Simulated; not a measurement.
# H2SO (triplet): one geometry, many settings at distance O1–H3 along a hydrogen transfer = 1.443 Å

Aim: run H2SO (triplet) at one geometry under a spread of methods and options, and see what each costs and gives.

Computed with an electronic-structure code, Gaussian basis. Level: the settings change from run to run.

13 further runs of the same task are left out: 12 that didn't finish, 1 set aside as unsound or not needed.

### Step 1. The geometry

The geometry derives from fragments relaxed apart (PBE0/def2-TZVP) and kept rigid, so it is no stationary point. A hydrogen atom is moved between rigid fragments.

4 atoms, charge 0, spin multiplicity 3.

Atoms are counted from 1 here; the program's logs count them from 0.

Bond lengths: O1–H2 0.960 Å, H3–S4 1.573 Å.

Coordinates:

```xyz
4
H2OS
O    -1.0524   -0.2316    0.0000
H    -1.3017    0.6949    0.0000
H     0.3906   -0.2316    0.0000
S     1.9636   -0.2316    0.0000
```

### Step 2. NEVPT2(4,5)/cc-pVDZ

Contents of in.yaml:

```yaml
crystal:
  periodic: [false, false, false]
  atoms:
    - {symbol: O, position_ang: [-1.052423, -0.231644, 0.000000]}
    - {symbol: H, position_ang: [-1.301732, 0.694932, 0.000000]}
    - {symbol: H, position_ang: [0.390577, -0.231644, 0.000000]}
    - {symbol: S, position_ang: [1.963577, -0.231644, 0.000000]}
basis:
  gaussian: {orbitals: cc-pVDZ}
magnetization: {spin_polarized: false, initial_magnetization: 2}
correlation: {method: sc_nevpt2, electrons: outside_noble_gas, active_space: {window: {electrons: 4, orbitals: 5}}}
```

On the command line:

```
dft run in.yaml --threads 1 --pin off --events-out ev --progress --plain --max-ram 2393MiB
```

Log:

```text
Functional definition: HF
  name "HF"
  cite "Fock, Z. Phys. 61, 126 (1930) doi:10.1007/BF01340294"
  parent pbe
  exchange = exact_x
  correlation = 0
408 factors; integrals over basis functions are off by at most 1.5e-3 eV
mean field evaluation 1: about -12877.5748 eV, gradient 4.3e1 eV
mean field evaluation 2: about -12877.5906 eV, gradient 4.3e1 eV
mean field evaluation 4: about -12879.5891 eV, gradient 2.9e1 eV
mean field evaluation 8: about -12881.9369 eV, gradient 1.3e0 eV
mean field evaluation 16: about -12881.9831 eV, gradient 4.2e-4 eV
mean field evaluation 32: about -12882.9826 eV, gradient 5.4e-6 eV
mean field evaluation 64: about -12882.9795 eV, gradient 2.0e-6 eV
mean field evaluation 96: about -12882.9584 eV, gradient 3.7e-6 eV
mean field evaluation 128: about -12882.9870 eV, gradient 7.7e-3 eV
mean field evaluation 160: about -12882.9864 eV, gradient 9.8e-3 eV
mean field evaluation 192: about -12882.9810 eV, gradient 1.0e0 eV
mean field evaluation 224: about -12882.2959 eV, gradient 1.3e1 eV
mean field evaluation 256: about -12882.9757 eV, gradient 3.9e-1 eV
mean field -12882.98929506 eV, -473.4411241896 hartree, gradient 1.2e-6 eV, S^2 2.000000; 16 other end points of the search recorded, 0 dependent functions left out
reference -12882.98929506 eV, -473.4411241896 hartree; 14, 12 occupied and 28, 30 virtual orbitals, 408 factors
state -12883.87866161 eV, -473.4738078076 hartree
state -12883.87866161 eV, -473.4738078076 hartree; corrected -12891.16428096 eV, -473.7415493802 hartree
state -12883.80327294 eV, -473.4710373250 hartree
state -12883.80327294 eV, -473.4710373250 hartree; corrected -12890.66599756 eV, -473.7232378032 hartree
state -12883.87866161 eV, -473.4738078076 hartree; corrected -12891.16428096 eV, -473.7415493802 hartree
Total energy: -12891.16428096 eV, -473.7415493802 hartree
```

Run time: 6 s. Hardware: 1 thread of Arm Neoverse V2, shared host.

From the report: 48 determinants; active occupations 1.94, 1.00, 1.00, 0.06, 0.00.

### Step 3. MP2 on ROHF/cc-pVDZ

in.yaml, as its differences from that of step 2:

```diff
@@ -10,2 +10,2 @@
 magnetization: {spin_polarized: false, initial_magnetization: 2}
-correlation: {method: sc_nevpt2, electrons: outside_noble_gas, active_space: {window: {electrons: 4, orbitals: 5}}}
+correlation: {method: mp2, electrons: valence}
```

Same command.

Log:

```text
Functional definition: HF
  name "HF"
  cite "Fock, Z. Phys. 61, 126 (1930) doi:10.1007/BF01340294"
  parent pbe
  exchange = exact_x
  correlation = 0
408 factors; integrals over basis functions are off by at most 1.5e-3 eV
mean field evaluation 1: about -12877.5748 eV, gradient 4.3e1 eV
mean field evaluation 2: about -12877.5906 eV, gradient 4.3e1 eV
mean field evaluation 4: about -12879.5891 eV, gradient 2.9e1 eV
mean field evaluation 8: about -12881.9369 eV, gradient 1.3e0 eV
mean field evaluation 16: about -12881.9831 eV, gradient 4.2e-4 eV
mean field evaluation 32: about -12882.9826 eV, gradient 5.4e-6 eV
mean field evaluation 64: about -12882.9795 eV, gradient 2.0e-6 eV
mean field evaluation 96: about -12882.9584 eV, gradient 3.7e-6 eV
mean field evaluation 128: about -12882.9870 eV, gradient 7.7e-3 eV
mean field evaluation 160: about -12882.9864 eV, gradient 9.8e-3 eV
mean field evaluation 192: about -12882.9810 eV, gradient 1.0e0 eV
mean field evaluation 224: about -12882.2959 eV, gradient 1.3e1 eV
mean field evaluation 256: about -12882.9757 eV, gradient 3.9e-1 eV
mean field -12882.98929506 eV, -473.4411241896 hartree, gradient 1.2e-6 eV, S^2 2.000000; 16 other end points of the search recorded, 0 dependent functions left out
mean field evaluation 288: about -12869.9358 eV, gradient 3.4e1 eV
mean field evaluation 320: about -12883.2657 eV, gradient 3.7e0 eV
mean field evaluation 352: about -12879.2867 eV, gradient 6.0e0 eV
mean field evaluation 384: about -12883.2087 eV, gradient 2.6e-4 eV
mean field evaluation 416: about -12882.3928 eV, gradient 1.1e1 eV
mean field evaluation 448: about -12880.1971 eV, gradient 2.0e1 eV
mean field evaluation 480: about -12879.3340 eV, gradient 1.0e1 eV
6 core orbitals not correlated: weight in the atoms' cores, before any rotation towards them, 1.000 or more for the frozen orbitals, at most 0.000 for the correlated occupied ones
reference -12882.98929506 eV, -473.4411241896 hartree; 8, 6 occupied and 28, 30 virtual orbitals, 408 factors
second order -7.45089298 eV of doubles, -0.14775585 eV of singles
Total energy: -12890.58794389 eV, -473.7203693835 hartree
```

It took 3.3 s on 1 thread of Arm Neoverse V2, shared host.

### Step 4. BCCD on UHF/6-31G

in.yaml, as its differences from that of step 3:

```diff
@@ -8,4 +8,5 @@
 basis:
-  gaussian: {orbitals: cc-pVDZ}
-magnetization: {spin_polarized: false, initial_magnetization: 2}
-correlation: {method: mp2, electrons: valence}
+  gaussian: {orbitals: 6-31G}
+magnetization: {spin_polarized: true, initial_magnetization: 2}
+correlation: {method: bccd, electrons: all}
+output: {forces: true}
```

Same command.

Log:

```text
Functional definition: HF
  name "HF"
  cite "Fock, Z. Phys. 61, 126 (1930) doi:10.1007/BF01340294"
  parent pbe
  exchange = exact_x
  correlation = 0
279 factors; integrals over basis functions are off by at most 3.5e-4 eV
mean field evaluation 1: about -12876.1581 eV, gradient 3.0e1 eV
mean field evaluation 2: about -12876.1606 eV, gradient 3.0e1 eV
mean field evaluation 4: about -12880.0451 eV, gradient 3.4e0 eV
mean field evaluation 8: about -12880.3142 eV, gradient 2.1e-1 eV
mean field evaluation 16: about -12876.1568 eV, gradient 3.0e1 eV
mean field evaluation 32: about -12881.1884 eV, gradient 2.8e-6 eV
mean field evaluation 64: about -12878.7689 eV, gradient 2.5e0 eV
mean field evaluation 96: about -12880.3191 eV, gradient 5.4e-4 eV
mean field evaluation 128: about -12881.4724 eV, gradient 2.0e-2 eV
mean field evaluation 160: about -12881.4723 eV, gradient 4.7e-2 eV
mean field evaluation 192: about -12881.4521 eV, gradient 8.1e-5 eV
mean field evaluation 224: about -12881.4521 eV, gradient 7.4e-4 eV
mean field evaluation 256: about -12881.1884 eV, gradient 1.1e-3 eV
mean field evaluation 288: about -12880.3191 eV, gradient 5.4e-4 eV
mean field evaluation 320: about -12881.1970 eV, gradient 3.2e-2 eV
mean field evaluation 352: about -12881.4521 eV, gradient 6.4e-3 eV
mean field evaluation 384: about -12877.5586 eV, gradient 9.8e-4 eV
mean field evaluation 416: about -12874.6210 eV, gradient 4.6e0 eV
mean field evaluation 448: about -12874.6477 eV, gradient 2.3e-2 eV
mean field evaluation 480: about -12874.3784 eV, gradient 5.7e-2 eV
mean field evaluation 512: about -12881.1693 eV, gradient 1.2e0 eV
mean field evaluation 544: about -12880.2548 eV, gradient 9.5e-2 eV
mean field evaluation 576: about -12881.4625 eV, gradient 4.4e-1 eV
mean field evaluation 608: about -12880.3165 eV, gradient 1.9e-1 eV
mean field evaluation 640: about -12875.2080 eV, gradient 9.9e0 eV
mean field evaluation 672: about -12878.8327 eV, gradient 7.8e-4 eV
mean field evaluation 704: about -12881.1963 eV, gradient 1.8e-1 eV
mean field evaluation 736: about -12877.7416 eV, gradient 4.8e-2 eV
mean field evaluation 768: about -12881.1971 eV, gradient 6.8e-6 eV
mean field -12881.47238275 eV, -473.3853786905 hartree, gradient 2.5e-6 eV, S^2 2.083208; 22 other end points of the search recorded, 0 dependent functions left out
determinant -12881.47238275 eV, -473.3853786905 hartree, with singles and doubles -12885.97182237 eV, -473.5507300468 hartree
determinant -12881.45211083 eV, -473.3846337113 hartree, with singles and doubles -12885.94695765 eV, -473.5498162853 hartree
determinant -12881.19708069 eV, -473.3752615264 hartree, with singles and doubles -12885.42493526 eV, -473.5306323161 hartree
determinant -12881.18844533 eV, -473.3749441828 hartree, with singles and doubles -12885.39387122 eV, -473.5294907338 hartree
determinant -12880.31907834 eV, -473.3429955350 hartree, with singles and doubles -12885.16915186 eV, -473.5212324495 hartree
determinant -12880.27666709 eV, -473.3414369504 hartree, with singles and doubles -12885.28319360 eV, -473.5254234060 hartree
determinant -12880.25331984 eV, -473.3405789548 hartree, with singles and doubles -12885.24147698 eV, -473.5238903486 hartree
determinant -12878.83271430 eV, -473.2883726643 hartree, with singles and doubles -12882.95820099 eV, -473.4399815035 hartree
determinant -12878.28660351 eV, -473.2683034630 hartree, with singles and doubles -12884.07112786 eV, -473.4808808117 hartree
determinant -12881.47238275 eV, -473.3853786905 hartree, with singles and doubles -12885.97827203 eV, -473.5509670673 hartree
determinant -12881.45211083 eV, -473.3846337113 hartree, with singles and doubles -12885.95239322 eV, -473.5500160384 hartree
determinant -12881.19708069 eV, -473.3752615264 hartree, with singles and doubles -12885.46431212 eV, -473.5320793891 hartree
reference -12881.47238275 eV, -473.3853786905 hartree; 14, 12 occupied and 12, 14 virtual orbitals, 279 factors
second order -3.83911111 eV of doubles, -0.00000000 eV of singles
cycle   1  -4.48679782 eV  change    1.9e-2 eV  update   1.5e-2
cycle   2  -4.48784786 eV  change   -1.1e-3 eV  update   3.8e-3
cycle   3  -4.48456609 eV  change    3.3e-3 eV  update   2.2e-3
cycle   4  -4.48313157 eV  change    1.4e-3 eV  update   1.2e-3
cycle   5  -4.48363555 eV  change   -5.0e-4 eV  update   6.5e-4
cycle   6  -4.48369737 eV  change   -6.2e-5 eV  update   3.5e-4
cycle   7  -4.48373382 eV  change   -3.6e-5 eV  update   1.4e-4
cycle   8  -4.48377717 eV  change   -4.3e-5 eV  update   8.5e-5
cycle   9  -4.48379001 eV  change   -1.3e-5 eV  update   5.9e-5
cycle  10  -4.48378253 eV  change    7.5e-6 eV  update   4.2e-5
cycle  11  -4.48377079 eV  change    1.2e-5 eV  update   3.2e-5
cycle  12  -4.48375987 eV  change    1.1e-5 eV  update   2.5e-5
cycle  13  -4.48375686 eV  change    3.0e-6 eV  update   1.5e-5
cycle  14  -4.48376044 eV  change   -3.6e-6 eV  update   7.4e-6
cycle  15  -4.48376368 eV  change   -3.2e-6 eV  update   3.7e-6
cycle  16  -4.48376501 eV  change   -1.3e-6 eV  update   2.4e-6
cycle  17  -4.48376596 eV  change   -9.4e-7 eV  update   1.9e-6
cycle  18  -4.48376580 eV  change    1.6e-7 eV  update   1.4e-6
cycle  19  -4.48376547 eV  change    3.2e-7 eV  update   8.6e-7
cycle  20  -4.48376530 eV  change    1.7e-7 eV  update   4.8e-7
cycle  21  -4.48376506 eV  change    2.4e-7 eV  update   2.5e-7
cycle  22  -4.48376513 eV  change   -7.2e-8 eV  update   1.4e-7
cycle  23  -4.48376504 eV  change    9.1e-8 eV  update   8.7e-8
cycle  24  -4.48376508 eV  change   -3.2e-8 eV  update   5.6e-8
cycle  25  -4.48376511 eV  change   -3.3e-8 eV  update   3.8e-8
cycle  26  -4.48376510 eV  change    7.7e-9 eV  update   2.5e-8
cycle  27  -4.48376511 eV  change   -1.3e-8 eV  update   1.9e-8
cycle  28  -4.48376511 eV  change    6.1e-9 eV  update   1.6e-8
cycle  29  -4.48376511 eV  change   -5.2e-9 eV  update   1.6e-8
cycle  30  -4.48376511 eV  change    4.9e-9 eV  update   1.2e-8
cycle  31  -4.48376511 eV  change  -4.6e-10 eV  update   1.2e-8
cycle   1  -4.48376496 eV  update   6.0e-8
cycle   2  -4.48376493 eV  change    3.1e-8 eV  update   2.4e-8
cycle   3  -4.48376491 eV  change    1.7e-8 eV  update   1.2e-8
cycle   4  -4.48376491 eV  change    3.1e-9 eV  update   7.6e-9
the calculation of the forces begins
Total energy: -12885.95614766 eV, -473.5501540116 hartree
Atom 0 at    -1.052423    -0.231644     0.000000 Å, force     1.282951    -1.641255    -0.000000 eV/Å
Atom 1 at    -1.301732     0.694932     0.000000 Å, force    -0.336575     1.645137     0.000000 eV/Å
Atom 2 at     0.390577    -0.231644     0.000000 Å, force    -0.409868    -0.069927    -0.000000 eV/Å
Atom 3 at     1.963577    -0.231644     0.000000 Å, force    -0.536508     0.066045     0.000000 eV/Å
Dipole moment:    -0.163592     0.399878    -0.000000 e Å
```

Run time: 9 s. Hardware: 1 thread of Arm Neoverse V2, shared host.

From the report: ⟨S²⟩ of the determinant 2.083 (pure triplet: 2.00); correlation -4.4838 eV; largest double amplitude 0.08.

### Step 5. CCSD(T) on UHF/cc-pVDZ

in.yaml, as its differences from that of step 4:

```diff
@@ -8,5 +8,6 @@
 basis:
-  gaussian: {orbitals: 6-31G}
+  gaussian: {orbitals: cc-pVDZ}
 magnetization: {spin_polarized: true, initial_magnetization: 2}
-correlation: {method: bccd, electrons: all}
+correlation: {method: ccsd_t, electrons: outside_noble_gas}
+accuracy: high
 output: {forces: true}
```

The command is unchanged.

Log:

```text
Functional definition: HF
  name "HF"
  cite "Fock, Z. Phys. 61, 126 (1930) doi:10.1007/BF01340294"
  parent pbe
  exchange = exact_x
  correlation = 0
811 factors; integrals over basis functions are off by at most 3.9e-9 eV
mean field evaluation 1: about -12877.7747 eV, gradient 3.1e1 eV
mean field evaluation 2: about -12877.7926 eV, gradient 3.1e1 eV
mean field evaluation 4: about -12881.8121 eV, gradient 4.0e0 eV
mean field evaluation 8: about -12882.1340 eV, gradient 4.6e-1 eV
mean field evaluation 16: about -12882.1406 eV, gradient 9.1e-5 eV
mean field evaluation 32: about -12882.1404 eV, gradient 4.9e-2 eV
mean field evaluation 64: about -12869.9360 eV, gradient 3.4e1 eV
mean field evaluation 96: about -12871.6386 eV, gradient 2.8e1 eV
mean field evaluation 128: about -12883.2072 eV, gradient 2.0e-1 eV
mean field evaluation 160: about -12883.3517 eV, gradient 1.4e-1 eV
mean field evaluation 192: about -12883.2074 eV, gradient 4.0e-1 eV
mean field evaluation 224: about -12883.3686 eV, gradient 1.2e-1 eV
mean field evaluation 256: about -12878.1345 eV, gradient 1.5e1 eV
mean field evaluation 288: about -12879.7992 eV, gradient 2.0e1 eV
mean field evaluation 320: about -12883.2016 eV, gradient 1.8e-3 eV
mean field evaluation 352: about -12882.1406 eV, gradient 1.0e-2 eV
mean field evaluation 384: about -12875.4856 eV, gradient 1.3e1 eV
mean field evaluation 416: about -12883.2088 eV, gradient 5.0e-4 eV
mean field evaluation 448: about -12883.3514 eV, gradient 1.7e-2 eV
mean field evaluation 480: about -12879.4308 eV, gradient 1.8e-2 eV
mean field evaluation 512: about -12878.8356 eV, gradient 7.7e0 eV
mean field evaluation 544: about -12876.8949 eV, gradient 3.2e0 eV
mean field evaluation 576: about -12876.6650 eV, gradient 5.8e-1 eV
mean field evaluation 608: about -12875.9835 eV, gradient 3.4e-1 eV
mean field evaluation 640: about -12875.6254 eV, gradient 5.9e-2 eV
mean field evaluation 672: about -12880.7432 eV, gradient 6.9e-1 eV
mean field evaluation 704: about -12883.2088 eV, gradient 8.5e-4 eV
mean field evaluation 736: about -12882.5402 eV, gradient 7.1e0 eV
mean field evaluation 768: about -12883.3488 eV, gradient 2.2e-1 eV
mean field evaluation 800: about -12883.2088 eV, gradient 1.1e-3 eV
mean field evaluation 832: about -12880.1412 eV, gradient 2.7e-2 eV
mean field evaluation 864: about -12882.0130 eV, gradient 4.1e0 eV
mean field -12883.37255484 eV, -473.4552087267 hartree, gradient 1.7e-8 eV, S^2 2.071022; 18 other end points of the search recorded, 0 dependent functions left out
determinant -12883.37255484 eV, -473.4552087267 hartree, with singles and doubles -12891.93262656 eV, -473.7697855602 hartree
determinant -12883.35140630 eV, -473.4544315322 hartree, with singles and doubles -12891.90829936 eV, -473.7688915521 hartree
determinant -12883.20877331 eV, -473.4491898668 hartree, with singles and doubles -12891.50207006 eV, -473.7539629008 hartree
determinant -12883.20156637 eV, -473.4489250163 hartree, with singles and doubles -12891.47849423 eV, -473.7530965050 hartree
determinant -12882.14061761 eV, -473.4099358685 hartree, with singles and doubles -12891.15957661 eV, -473.7413764985 hartree
determinant -12882.09995235 eV, -473.4084414478 hartree, with singles and doubles -12891.27944283 eV, -473.7457815009 hartree
determinant -12880.74759602 eV, -473.3587432694 hartree, with singles and doubles -12889.05442567 eV, -473.6640136284 hartree
determinant -12880.14116062 eV, -473.3364571797 hartree, with singles and doubles -12889.96313015 eV, -473.6974079021 hartree
determinant -12883.37255484 eV, -473.4552087267 hartree, with singles and doubles -12891.94045660 eV, -473.7700733091 hartree
determinant -12883.35140630 eV, -473.4544315322 hartree, with singles and doubles -12891.91524825 eV, -473.7691469191 hartree
determinant -12883.20877331 eV, -473.4491898668 hartree, with singles and doubles -12891.51851137 eV, -473.7545671076 hartree
determinant -12883.20156637 eV, -473.4489250163 hartree, with singles and doubles -12891.47901220 eV, -473.7531155402 hartree
6 core orbitals not correlated: weight in the atoms' cores, before any rotation towards them, 1.000 or more for the frozen orbitals, at most 0.000 for the correlated occupied ones
reference -12883.37255484 eV, -473.4552087267 hartree; 8, 6 occupied and 28, 30 virtual orbitals, 811 factors
second order -7.52529411 eV of doubles, -0.00000000 eV of singles
cycle   1  -8.56790461 eV  change   -2.8e-6 eV  update   1.9e-6
cycle   2  -8.56790564 eV  change   -1.0e-6 eV  update   1.2e-6
cycle   3  -8.56790649 eV  change   -8.5e-7 eV  update   8.4e-7
cycle   4  -8.56790601 eV  change    4.7e-7 eV  update   4.3e-7
cycle   5  -8.56790572 eV  change    2.9e-7 eV  update   2.9e-7
cycle   6  -8.56790572 eV  change    4.8e-9 eV  update   2.0e-7
cycle   7  -8.56790566 eV  change    6.3e-8 eV  update   1.5e-7
cycle   8  -8.56790557 eV  change    8.2e-8 eV  update   1.2e-7
cycle   9  -8.56790558 eV  change   -6.7e-9 eV  update   9.6e-8
cycle  10  -8.56790560 eV  change   -2.2e-8 eV  update   7.4e-8
cycle  11  -8.56790563 eV  change   -2.8e-8 eV  update   5.7e-8
cycle  12  -8.56790564 eV  change   -5.3e-9 eV  update   3.5e-8
cycle  13  -8.56790521 eV  change    4.3e-7 eV  update   8.3e-8
cycle  14  -8.56790515 eV  change    5.2e-8 eV  update   2.9e-8
cycle  15  -8.56790511 eV  change    4.0e-8 eV  update   1.3e-8
cycle  16  -8.56790510 eV  change    1.3e-8 eV  update   7.6e-9
cycle  17  -8.56790510 eV  change    4.2e-9 eV  update   4.7e-9
cycle  18  -8.56790509 eV  change    3.3e-9 eV  update   2.8e-9
cycle  19  -8.56790509 eV  change    1.5e-9 eV  update   1.4e-9
cycle  20  -8.56790509 eV  change   4.4e-10 eV  update  6.4e-10
perturbative correction -0.17458114 eV, -0.0064157386 hartree
the calculation of the forces begins
Total energy: -12892.11504107 eV, -473.7764891698 hartree
Atom 0 at    -1.052423    -0.231644     0.000000 Å, force     1.321441    -1.129868     0.000000 eV/Å
Atom 1 at    -1.301732     0.694932     0.000000 Å, force    -0.000797     1.072860    -0.000000 eV/Å
Atom 2 at     0.390577    -0.231644     0.000000 Å, force     0.083862    -0.060265     0.000000 eV/Å
Atom 3 at     1.963577    -0.231644     0.000000 Å, force    -1.404506     0.117274    -0.000000 eV/Å
Dipole moment:    -0.133998     0.314523     0.000000 e Å
```

Wall time 19 s (1 thread of Arm Neoverse V2, shared host).

From the report: ⟨S²⟩ of the determinant 2.071 (pure triplet: 2.00); correlation -8.7425 eV; T1 0.027; largest double amplitude 0.08.

### Step 6. The runs in one table

Where basis and cores are those of an earlier UCCSDT(Q)/cc-pVDZ run (-12892.1644 eV), and the state is the same kind, the miss against it is given.

| level | correlated | functions | energy (eV) | from UCCSDT(Q) (meV) | time |
| --- | --- | --- | --- | --- | --- |
| NEVPT2(4,5)/cc-pVDZ | outside noble gas | 42 | -12891.1643 | 1000.1 | 6 s |
| MP2 on ROHF/cc-pVDZ | valence | 42 | -12890.5879 | 1576.5 | 3.3 s |
| BCCD on UHF/6-31G | all | 26 | -12885.9561 |  | 9 s |
| CCSD(T) on UHF/cc-pVDZ | outside noble gas | 42 | -12892.1150 | 49.4 | 19 s |

### Step 7. Results

```
quantity                         value
    runs                             4
quickest    MP2 on ROHF/cc-pVDZ, 3.3 s
 slowest  CCSD(T) on UHF/cc-pVDZ, 19 s
```

**Reading.** Total energies in different bases, with other cores or another treatment of relativity can't be set against each other. CCSD(T) on UHF/cc-pVDZ took 6 times as long as MP2 on ROHF/cc-pVDZ; the jobs differ in more than the method. Among the correlated runs with a miss given, it spans +49 to +1576 meV.
